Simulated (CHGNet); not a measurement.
**Spinel ZnGa2O4**

The numbers are results of the machine-learned potential CHGNet 0.3.0 (trained on PBE and PBE+U data), not measurements.

Cell (relaxed at this level):

```
CELL_PARAMETERS angstrom
      0.00000     4.22698     4.22698
      4.22698     0.00000     4.22698
      4.22698     4.22698     0.00000
ATOMIC_POSITIONS crystal
  Zn 0.50000 0.50000 0.50000
  Zn 0.75000 0.75000 0.75000
  Ga 0.12500 0.62500 0.12500
  Ga 0.62500 0.12500 0.12500
  Ga 0.12500 0.12500 0.62500
  Ga 0.12500 0.12500 0.12500
  O  0.88681 0.33957 0.88681
  O  0.91043 0.36319 0.36319
  O  0.88681 0.88681 0.33957
  O  0.36319 0.91043 0.36319
  O  0.88681 0.88681 0.88681
  O  0.36319 0.36319 0.36319
  O  0.33957 0.88681 0.88681
  O  0.36319 0.36319 0.91043
```

- lattice constant a: 8.454 Å
- volume per atom: 10.79 Å³/atom

Measured, for comparison: lattice constant a 8.336 Å, equilibrium volume per atom 10.34 Å³/atom (temperature not stated, not corrected to a static lattice; as tabulated in Errandonea et al. (2009), arXiv:1005.0264). Computed (rounded) less measured: lattice constant a +1.4 %, equilibrium volume per atom +4.4 %.

A machine-learned potential is trained on density-functional data: it inherits that level's misses and adds fitting errors of its own.
